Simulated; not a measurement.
**SiH4 (triplet): correlated methods under varied settings at scale of all distances = 1.303**

What do other methods and options give for SiH4 (triplet) at this geometry, and how long do they take?

Program: an electronic-structure code, Gaussian basis. Level of theory: the settings change from run to run. These are calculated values, not measurements.

14 further runs of the same task are left out: 12 that didn't finish, 2 set aside as unsound or not needed.

**1. The system**

The geometry derives from a PBE0/def2-TZVP stationary point (not a proven minimum). All distances are scaled together.

5 atoms, charge 0, spin multiplicity 3.

Atoms are counted from 1 here; the program's logs count them from 0.

No contacts short enough for the rule that draws bonds.

**2. CISD/6-31G**

The input, in.yaml:

```yaml
crystal:
  periodic: [false, false, false]
  atoms:
    - {symbol: Si, position_ang: [0.000000, 0.000000, 0.000000]}
    - {symbol: H, position_ang: [-0.015017, 1.413894, 1.404082]}
    - {symbol: H, position_ang: [-0.021496, -1.404155, 1.413738]}
    - {symbol: H, position_ang: [0.021496, 1.404155, -1.413738]}
    - {symbol: H, position_ang: [0.015017, -1.413894, -1.404082]}
basis:
  gaussian: {orbitals: 6-31G}
magnetization: {spin_polarized: false, initial_magnetization: 2}
correlation: {active_space: {ras: {orbitals: [3, 2, 11], electrons: 8, max_holes: 2, max_particles: 2}, fixed_orbitals: true}}
scf: {lower_state_search: full}
```

Run with:

```bash
$ dft run in.yaml --threads 1 --pin off --events-out ev --progress --plain --max-ram 2393MiB
```

The program printed:

```text
Functional definition: HF
  name "HF"
  cite "Fock, Z. Phys. 61, 126 (1930) doi:10.1007/BF01340294"
  parent pbe
  exchange = exact_x
  correlation = 0
268 factors; integrals over basis functions are off by at most 2.1e-4 eV
mean field evaluation 1: about -7914.4633 eV, gradient 5.7e0 eV
mean field evaluation 2: about -7914.4637 eV, gradient 5.7e0 eV
mean field evaluation 4: about -7914.7661 eV, gradient 4.9e-1 eV
mean field evaluation 8: about -7914.7690 eV, gradient 2.1e-6 eV
mean field evaluation 16: about -7914.3944 eV, gradient 1.7e-6 eV
mean field evaluation 32: about -7914.6807 eV, gradient 8.4e-1 eV
mean field evaluation 64: about -7914.3944 eV, gradient 1.7e-6 eV
mean field evaluation 96: about -7914.3944 eV, gradient 3.0e-5 eV
mean field evaluation 128: about -7914.3915 eV, gradient 1.6e-1 eV
mean field -7914.76901620 eV, -290.8623965221 hartree, gradient 9.6e-7 eV, S^2 2.000000; 12 other end points of the search recorded, 0 dependent functions left out
reference -7914.76901620 eV, -290.8623965221 hartree; 10, 8 occupied and 11, 13 virtual orbitals, 268 factors
state -7918.21906655 eV, -290.9891835340 hartree
Total energy: -7918.21906655 eV, -290.9891835340 hartree
```

Wall time 1 s (1 thread of Arm Neoverse V1, shared host).

From the report: 1,512 determinants.

**3. NEVPT2(4,6)/6-31G**

in.yaml, as its differences from that of step 2:

```diff
@@ -9,5 +9,4 @@
 basis:
-  gaussian: {orbitals: 6-31G}
+  gaussian: {orbitals: 6-31G, fitting: {mean_field: def2-universal-jkfit}}
 magnetization: {spin_polarized: false, initial_magnetization: 2}
-correlation: {active_space: {ras: {orbitals: [3, 2, 11], electrons: 8, max_holes: 2, max_particles: 2}, fixed_orbitals: true}}
-scf: {lower_state_search: full}
+correlation: {method: sc_nevpt2, electrons: outside_noble_gas, active_space: {window: {electrons: 4, orbitals: 6}}}
```

The command is unchanged.

The program printed, cut to the lines that bear on the results:

```text
Functional definition: HF
  name "HF"
  cite "Fock, Z. Phys. 61, 126 (1930) doi:10.1007/BF01340294"
  parent pbe
[...]
200 factors; integrals over basis functions are off by at most 1.2e-1 eV
[...]
mean field -7914.76999720 eV, -290.8624325734 hartree, gradient 7.7e-7 eV, S^2 2.000000; 9 other end points of the search recorded, 0 dependent functions left out
reference -7914.76999720 eV, -290.8624325734 hartree; 10, 8 occupied and 11, 13 virtual orbitals, 200 factors
state -7916.01178267 eV, -290.9080673475 hartree
state -7916.01178267 eV, -290.9080673475 hartree; corrected -7917.66046776 eV, -290.9686554071 hartree
state -7915.95154934 eV, -290.9058538134 hartree
state -7915.95154934 eV, -290.9058538134 hartree; corrected -7917.21148513 eV, -290.9521555999 hartree
state -7916.01178267 eV, -290.9080673475 hartree; corrected -7917.66046776 eV, -290.9686554071 hartree
Total energy: -7917.66046776 eV, -290.9686554071 hartree
```

Wall time 1.1 s (1 thread of Arm Neoverse V1, shared host).

From the report: 56 determinants; active occupations 1.85, 1.02, 1.00, 0.08, 0.05, 0.00.

**4. NEVPT4(SD)(10,6)/6-31G**

in.yaml, as its differences from that of step 3:

```diff
@@ -9,4 +9,4 @@
 basis:
-  gaussian: {orbitals: 6-31G, fitting: {mean_field: def2-universal-jkfit}}
+  gaussian: {orbitals: 6-31G}
 magnetization: {spin_polarized: false, initial_magnetization: 2}
-correlation: {method: sc_nevpt2, electrons: outside_noble_gas, active_space: {window: {electrons: 4, orbitals: 6}}}
+correlation: {method: fic_nevpt4_sd, electrons: all, active_space: {window: {electrons: 10, orbitals: 6}, states: [{multiplicity: 3, weights: [0.5, 0.5]}]}}
```

The command is unchanged.

The program printed, cut to the lines that bear on the results:

```text
Functional definition: HF
  name "HF"
  cite "Fock, Z. Phys. 61, 126 (1930) doi:10.1007/BF01340294"
  parent pbe
[...]
459 factors; integrals over basis functions are off by at most 4.1e-8 eV
[...]
mean field -7914.76918425 eV, -290.8624026981 hartree, gradient 1.1e-6 eV, S^2 2.000000; 8 other end points of the search recorded, 0 dependent functions left out
reference -7914.76918425 eV, -290.8624026981 hartree; 10, 8 occupied and 11, 13 virtual orbitals, 459 factors
state -7914.70548227 eV, -290.8600616933 hartree
state -7911.88588309 eV, -290.7564433346 hartree
state -7914.70548227 eV, -290.8600616933 hartree; corrected -7918.42794310 eV, -290.9968596058 hartree
state -7911.88588309 eV, -290.7564433346 hartree; corrected -7916.23362285 eV, -290.9162198239 hartree
[...]
WARN: 3 active orbitals are nearly empty or full. The corrections depend on them more than the energy does, and are more stable in an active space without them
Total energy: -7917.33078298 eV, -290.9565397148 hartree
```

Wall time 2.3 s (1 thread of Arm Neoverse V1, shared host).

From the report: 4 determinants; active occupations (of the averaged states) 2.00, 2.00, 2.00, 1.50, 1.50, 1.00. The report marks this result as in doubt.

**5. CASSCF(4,6)/6-31G**

in.yaml, as its differences from that of step 4:

```diff
@@ -9,4 +9,4 @@
 basis:
-  gaussian: {orbitals: 6-31G}
+  gaussian: {orbitals: 6-31G, fitting: {mean_field: def2-universal-jkfit}}
 magnetization: {spin_polarized: false, initial_magnetization: 2}
-correlation: {method: fic_nevpt4_sd, electrons: all, active_space: {window: {electrons: 10, orbitals: 6}, states: [{multiplicity: 3, weights: [0.5, 0.5]}]}}
+correlation: {active_space: {window: {electrons: 4, orbitals: 6}}}
```

Launched as before.

The program printed:

```text
Functional definition: HF
  name "HF"
  cite "Fock, Z. Phys. 61, 126 (1930) doi:10.1007/BF01340294"
  parent pbe
  exchange = exact_x
  correlation = 0
200 factors; integrals over basis functions are off by at most 1.2e-1 eV
mean field evaluation 1: about -7914.4647 eV, gradient 5.7e0 eV
mean field evaluation 2: about -7914.7399 eV, gradient 1.8e0 eV
mean field evaluation 4: about -7914.7699 eV, gradient 8.5e-2 eV
mean field evaluation 8: about -7914.3942 eV, gradient 2.3e-1 eV
mean field evaluation 16: about -7914.6724 eV, gradient 5.6e-1 eV
mean field evaluation 32: about -7913.3944 eV, gradient 6.8e0 eV
mean field -7914.76999720 eV, -290.8624325734 hartree, gradient 7.7e-7 eV, S^2 2.000000; 9 other end points of the search recorded, 0 dependent functions left out
reference -7914.76999720 eV, -290.8624325734 hartree; 10, 8 occupied and 11, 13 virtual orbitals, 200 factors
state -7916.01180526 eV, -290.9080681778 hartree
Total energy: -7916.01180526 eV, -290.9080681778 hartree
```

Run time: 1.6 s. Hardware: 1 thread of Arm Neoverse V1, shared host.

From the report: 225 determinants; active occupations 1.85, 1.02, 1.00, 0.08, 0.05, 0.00.

**6. MRCISD+Q(relaxed)(6,4)/6-31G***

in.yaml, as its differences from that of step 5:

```diff
@@ -9,4 +9,5 @@
 basis:
-  gaussian: {orbitals: 6-31G, fitting: {mean_field: def2-universal-jkfit}}
+  gaussian: {orbitals: "6-31G*", fitting: {mean_field: def2-universal-jkfit}}
 magnetization: {spin_polarized: false, initial_magnetization: 2}
-correlation: {active_space: {window: {electrons: 4, orbitals: 6}}}
+correlation: {method: fic_mrcisd_q_relaxed, electrons: all, active_space: {window: {electrons: 6, orbitals: 4}}}
+scf: {lower_state_search: off}
```

Launched as before.

The program printed, cut to the lines that bear on the results:

```text
Functional definition: HF
  name "HF"
  cite "Fock, Z. Phys. 61, 126 (1930) doi:10.1007/BF01340294"
  parent pbe
[...]
200 factors; integrals over basis functions are off by at most 1.2e-1 eV
[...]
mean field -7915.13550387 eV, -290.8758646958 hartree, gradient 9.2e-7 eV, S^2 2.000000; 0 other end points of the search recorded, 0 dependent functions left out
reference -7915.13550387 eV, -290.8758646958 hartree; 10, 8 occupied and 17, 19 virtual orbitals, 200 factors
state -7915.14400201 eV, -290.8761769967 hartree
contracted CI cycle   1: correlation 0.00000000 eV, 0.0000000000 hartree, residual 1.44e1 eV
contracted CI cycle   2: correlation -3.85514400 eV, -0.1416739288 hartree, residual 3.37e0 eV
contracted CI cycle   3: correlation -4.13076816 eV, -0.1518029298 hartree, residual 1.10e0 eV
contracted CI cycle   4: correlation -4.15528762 eV, -0.1527040034 hartree, residual 3.53e-1 eV
contracted CI cycle   5: correlation -4.15806626 eV, -0.1528061164 hartree, residual 1.34e-1 eV
contracted CI cycle   6: correlation -4.15850049 eV, -0.1528220743 hartree, residual 5.24e-2 eV
contracted CI cycle   7: correlation -4.15856787 eV, -0.1528245504 hartree, residual 2.24e-2 eV
contracted CI cycle   8: correlation -4.15858254 eV, -0.1528250895 hartree, residual 1.30e-2 eV
contracted CI cycle   9: correlation -4.15858836 eV, -0.1528253036 hartree, residual 7.88e-3 eV
contracted CI cycle  10: correlation -4.15858970 eV, -0.1528253527 hartree, residual 3.47e-3 eV
contracted CI cycle  11: correlation -4.15858990 eV, -0.1528253601 hartree, residual 1.35e-3 eV
contracted CI cycle  12: correlation -4.15858994 eV, -0.1528253615 hartree, residual 4.94e-4 eV
state -7915.14400201 eV, -290.8761769967 hartree; corrected -7920.02469077 eV, -291.0555390001 hartree
WARN: 2 active orbitals are nearly empty or full. The corrections depend on them more than the energy does, and are more stable in an active space without them
Total energy: -7920.02469077 eV, -291.0555390001 hartree
Checks for a lower state left out: stability, starts, cluster_reference, orbital_swaps, neighbouring_geometries, increment
```

Wall time 0.72 s (1 thread of Arm Neoverse V1, shared host).

From the report: 6 determinants; active occupations 2.00, 2.00, 1.00, 1.00. The report marks this result as in doubt.

**7. CCSD on UHF/6-31G**

The input, in.yaml:

```yaml
crystal:
  periodic: [false, false, false]
  atoms:
    - {symbol: Si, position_ang: [0.000000, 0.000000, 0.000000]}
    - {symbol: H, position_ang: [-0.015017, 1.413894, 1.404082]}
    - {symbol: H, position_ang: [-0.021496, -1.404155, 1.413738]}
    - {symbol: H, position_ang: [0.021496, 1.404155, -1.413738]}
    - {symbol: H, position_ang: [0.015017, -1.413894, -1.404082]}
basis:
  gaussian: {orbitals: 6-31G}
magnetization: {spin_polarized: true, initial_magnetization: 2}
correlation: {method: ccsd, electrons: outside_noble_gas}
accuracy: high
output: {forces: true}
```

Same command.

The program printed, cut to the lines that bear on the results:

```text
Functional definition: HF
  name "HF"
  cite "Fock, Z. Phys. 61, 126 (1930) doi:10.1007/BF01340294"
  parent pbe
[...]
467 factors; integrals over basis functions are off by at most 4.0e-9 eV
[...]
mean field -7915.74833712 eV, -290.8983859024 hartree, gradient 2.7e-8 eV, S^2 2.375435; 13 other end points of the search recorded, 0 dependent functions left out
determinant -7915.74833712 eV, -290.8983859024 hartree, with singles and doubles -7918.12804804 eV, -290.9858386655 hartree
determinant -7915.73752834 eV, -290.8979886870 hartree, with singles and doubles -7918.10291890 eV, -290.9849151868 hartree
determinant -7915.39482840 eV, -290.8853946964 hartree, with singles and doubles -7918.28557157 eV, -290.9916275484 hartree
determinant -7915.32691825 eV, -290.8828990444 hartree, with singles and doubles -7918.29864985 eV, -290.9921081663 hartree
[...]
reference -7915.14270580 eV, -290.8761293619 hartree; 5, 3 occupied and 11, 13 virtual orbitals, 467 factors
second order -1.87907771 eV of doubles, -0.00000000 eV of singles
cycle   1  -3.36505083 eV  change    3.7e-6 eV  update   2.2e-6
[...]
cycle  14  -3.36504614 eV  change  -8.8e-10 eV  update  6.5e-10
WARN: the results are in doubt because among natural orbitals full CI differs from the method by -0.142 eV
[...]
Total energy: -7918.50775194 eV, -290.9997925265 hartree
Atom 0 at     0.000000     0.000000     0.000000 Å, force     0.000000    -0.000000    -0.000000 eV/Å
Atom 1 at    -0.015017     1.413894     1.404082 Å, force     0.015056    -1.417552    -1.407714 eV/Å
Atom 2 at    -0.021496    -1.404155     1.413738 Å, force     0.021552     1.407787    -1.417395 eV/Å
Atom 3 at     0.021496     1.404155    -1.413738 Å, force    -0.021552    -1.407787     1.417395 eV/Å
Atom 4 at     0.015017    -1.413894    -1.404082 Å, force    -0.015056     1.417552     1.407714 eV/Å
Dipole moment:    -0.000000     0.000000     0.000000 e Å
In doubt: among natural orbitals full CI differs from the method by -0.142 eV
```

Wall time 1.4 s (1 thread of Arm Neoverse V1, shared host).

From the report: ⟨S²⟩ of the determinant 2.138 (pure triplet: 2.00); correlation -3.3650 eV; T1 0.041; largest double amplitude 0.15. The program marks this result as in doubt; its last lines say why.

**8. CCSDT on UHF/6-31G**

in.yaml, as its differences from that of step 7:

```diff
@@ -11,4 +11,3 @@
 magnetization: {spin_polarized: true, initial_magnetization: 2}
-correlation: {method: ccsd, electrons: outside_noble_gas}
-accuracy: high
+correlation: {method: ccsdt, electrons: valence}
 output: {forces: true}
```

The command is unchanged.

The program printed, cut to the lines that bear on the results:

```text
Functional definition: HF
  name "HF"
  cite "Fock, Z. Phys. 61, 126 (1930) doi:10.1007/BF01340294"
  parent pbe
[...]
459 factors; integrals over basis functions are off by at most 4.1e-8 eV
[...]
mean field -7915.74833711 eV, -290.8983859017 hartree, gradient 2.2e-6 eV, S^2 2.375435; 12 other end points of the search recorded, 0 dependent functions left out
determinant -7915.74833711 eV, -290.8983859017 hartree, with singles and doubles -7918.12804817 eV, -290.9858386703 hartree
determinant -7915.73752832 eV, -290.8979886863 hartree, with singles and doubles -7918.10291942 eV, -290.9849152056 hartree
determinant -7915.39482838 eV, -290.8853946958 hartree, with singles and doubles -7918.28557011 eV, -290.9916274949 hartree
determinant -7915.32691823 eV, -290.8828990438 hartree, with singles and doubles -7918.29864815 eV, -290.9921081041 hartree
[...]
reference -7915.14270579 eV, -290.8761293614 hartree; 5, 3 occupied and 11, 13 virtual orbitals, 459 factors
second order -1.87907771 eV of doubles, -0.00000000 eV of singles
cycle   1  -2.53815749 eV  change   -6.6e-1 eV  update   1.2e-1
[...]
cycle  16  -3.54119559 eV  change   -4.1e-7 eV  update   3.7e-7
[...]
Total energy: -7918.68390138 eV, -291.0062658989 hartree
Atom 0 at     0.000000     0.000000     0.000000 Å, force     0.000000     0.000000    -0.000000 eV/Å
Atom 1 at    -0.015017     1.413894     1.404082 Å, force     0.014172    -1.334299    -1.325039 eV/Å
Atom 2 at    -0.021496    -1.404155     1.413738 Å, force     0.020286     1.325108    -1.334151 eV/Å
Atom 3 at     0.021496     1.404155    -1.413738 Å, force    -0.020286    -1.325108     1.334151 eV/Å
Atom 4 at     0.015017    -1.413894    -1.404082 Å, force    -0.014172     1.334299     1.325039 eV/Å
Dipole moment:    -0.000000    -0.000000     0.000000 e Å
```

It took 3.2 s on 1 thread of Arm Neoverse V1, shared host.

From the report: ⟨S²⟩ of the determinant 2.138 (pure triplet: 2.00); correlation -3.5412 eV; T1 0.043; largest double amplitude 0.16.

**9. FCI/STO-3G**

in.yaml, as its differences from that of step 8:

```diff
@@ -9,5 +9,5 @@
 basis:
-  gaussian: {orbitals: 6-31G}
-magnetization: {spin_polarized: true, initial_magnetization: 2}
-correlation: {method: ccsdt, electrons: valence}
+  gaussian: {orbitals: STO-3G, fitting: {mean_field: def2-universal-jkfit}}
+magnetization: {spin_polarized: false, initial_magnetization: 2}
+correlation: {method: fci, electrons: valence}
 output: {forces: true}
```

The command is unchanged.

The program printed, cut to the lines that bear on the results:

```text
Functional definition: HF
  name "HF"
  cite "Fock, Z. Phys. 61, 126 (1930) doi:10.1007/BF01340294"
  parent pbe
[...]
200 factors; integrals over basis functions are off by at most 7.5e-3 eV
[...]
mean field -7820.82882373 eV, -287.4101581238 hartree, gradient 2.6e-6 eV, S^2 2.000000; 7 other end points of the search recorded, 0 dependent functions left out
determinant -7820.23557034 eV, -287.3883564640 hartree, with singles and doubles -7824.76146654 eV, -287.5546800815 hartree
determinant -7819.87511722 eV, -287.3751100560 hartree, with singles and doubles -7824.43620419 eV, -287.5427269105 hartree
determinant -7820.23557034 eV, -287.3883564640 hartree, with singles and doubles -7824.76352399 eV, -287.5547556914 hartree
determinant -7819.87511722 eV, -287.3751100560 hartree, with singles and doubles -7824.44711066 eV, -287.5431277161 hartree
unrestricted determinant -7822.52868239 eV, -287.4726267775 hartree, S^2 2.5168
5 core orbitals not correlated: weight in the atoms' cores, before any rotation towards them, 1.000 or more for the frozen orbitals, at most 0.000 for the correlated occupied ones
reference -7820.23557034 eV, -287.3883564640 hartree; 5, 3 occupied and 3, 5 virtual orbitals, 200 factors
state -7824.78548402 eV, -287.5555627078 hartree
[...]
Total energy: -7824.78548402 eV, -287.5555627078 hartree
Atom 0 at     0.000000     0.000000     0.000000 Å, force     0.000000    -0.000000     0.000000 eV/Å
Atom 1 at    -0.015017     1.413894     1.404082 Å, force     0.011171    -1.051738    -1.044439 eV/Å
Atom 2 at    -0.021496    -1.404155     1.413738 Å, force     0.015990     1.044494    -1.051622 eV/Å
Atom 3 at     0.021496     1.404155    -1.413738 Å, force    -0.015990    -1.044494     1.051622 eV/Å
Atom 4 at     0.015017    -1.413894    -1.404082 Å, force    -0.011171     1.051738     1.044439 eV/Å
Dipole moment:    -0.000000     0.000000     0.000000 e Å
```

Run time: 0.36 s. Hardware: 1 thread of Arm Neoverse V1, shared host.

From the report: 642 determinants, symmetry Ag.

**10. CCSD(T) on ROHF/6-31G**

in.yaml, as its differences from that of step 9:

```diff
@@ -9,5 +9,6 @@
 basis:
-  gaussian: {orbitals: STO-3G, fitting: {mean_field: def2-universal-jkfit}}
+  gaussian: {orbitals: 6-31G}
 magnetization: {spin_polarized: false, initial_magnetization: 2}
-correlation: {method: fci, electrons: valence}
+correlation: {method: ccsd_t, electrons: all}
+accuracy: high
 output: {forces: true}
```

The command is unchanged.

The program printed, cut to the lines that bear on the results:

```text
Functional definition: HF
  name "HF"
  cite "Fock, Z. Phys. 61, 126 (1930) doi:10.1007/BF01340294"
  parent pbe
[...]
467 factors; integrals over basis functions are off by at most 4.0e-9 eV
[...]
mean field -7914.76918426 eV, -290.8624026985 hartree, gradient 1.1e-8 eV, S^2 2.000000; 11 other end points of the search recorded, 0 dependent functions left out
[...]
determinant -7914.76918426 eV, -290.8624026985 hartree, with singles and doubles -7918.57039497 eV, -291.0020946154 hartree
determinant -7914.68830080 eV, -290.8594302858 hartree, with singles and doubles -7918.16871303 eV, -290.9873330763 hartree
determinant -7914.39453275 eV, -290.8486345093 hartree, with singles and doubles -7918.19822079 eV, -290.9884174666 hartree
determinant -7911.94599783 eV, -290.7586525108 hartree, with singles and doubles -7916.54484150 eV, -290.9276568983 hartree
[...]
reference -7914.76918426 eV, -290.8624026985 hartree; 10, 8 occupied and 11, 13 virtual orbitals, 467 factors
second order -2.32218275 eV of doubles, -0.12114306 eV of singles
cycle   1  -3.80210008 eV  change    9.4e-7 eV  update   1.9e-6
[...]
cycle  14  -3.80210033 eV  change   2.2e-10 eV  update   1.3e-9
perturbative correction -0.14337084 eV, -0.0052687812 hartree
[...]
Total energy: -7918.71465543 eV, -291.0073960896 hartree
Atom 0 at     0.000000     0.000000     0.000000 Å, force     0.000000    -0.000000    -0.000000 eV/Å
Atom 1 at    -0.015017     1.413894     1.404082 Å, force     0.014524    -1.367518    -1.358028 eV/Å
Atom 2 at    -0.021496    -1.404155     1.413738 Å, force     0.020791     1.358098    -1.367367 eV/Å
Atom 3 at     0.021496     1.404155    -1.413738 Å, force    -0.020791    -1.358098     1.367367 eV/Å
Atom 4 at     0.015017    -1.413894    -1.404082 Å, force    -0.014524     1.367518     1.358028 eV/Å
Dipole moment:    -0.000000     0.000000     0.000000 e Å
```

It took 2.9 s on 1 thread of Arm Neoverse V1, shared host.

From the report: correlation -3.9455 eV; T1 0.018; largest double amplitude 0.14.

**11. All runs side by side**

Where basis and cores are those of an earlier FCI/6-31G run (-7918.6839 eV), and the state is the same kind, the miss against it is given. † marks a result that the program doubts.

| level | correlated | functions | energy (eV) | from FCI (meV) | time |
| --- | --- | --- | --- | --- | --- |
| CISD/6-31G | outside noble gas | 21 | -7918.2191 | 464.8 | 1 s |
| NEVPT2(4,6)/6-31G | outside noble gas | 21 | -7917.6605 | 1023.4 | 1.1 s |
| NEVPT4(SD)(10,6)/6-31G (mean of several states) † | all | 21 | -7917.3308 |  | 2.3 s |
| CASSCF(4,6)/6-31G |  | 21 | -7916.0118 | 2672.1 | 1.6 s |
| MRCISD+Q(relaxed)(6,4)/6-31G* † | all | 27 | -7920.0247 |  | 0.72 s |
| CCSD on UHF/6-31G † | outside noble gas | 21 | -7918.5078 | 176.1 | 1.4 s |
| CCSDT on UHF/6-31G | valence | 21 | -7918.6839 | 0.0 | 3.2 s |
| FCI/STO-3G | valence | 13 | -7824.7855 |  | 0.36 s |
| CCSD(T) on ROHF/6-31G | all | 21 | -7918.7147 |  | 2.9 s |

**12. Summary of results**

| quantity | value |
| --- | --- |
| runs | 9 |
| quickest | FCI/STO-3G, 0.36 s |
| slowest | CCSDT on UHF/6-31G, 3.2 s |

**Reading.** Total energies in different bases, with other cores or another treatment of relativity can't be set against each other. CCSDT on UHF/6-31G took 9 times as long as FCI/STO-3G; the jobs differ in more than the method. Among the correlated runs with a miss given, it spans -0 to +1023 meV. Hartree-Fock, CASSCF and CASCI lack dynamic correlation by design.
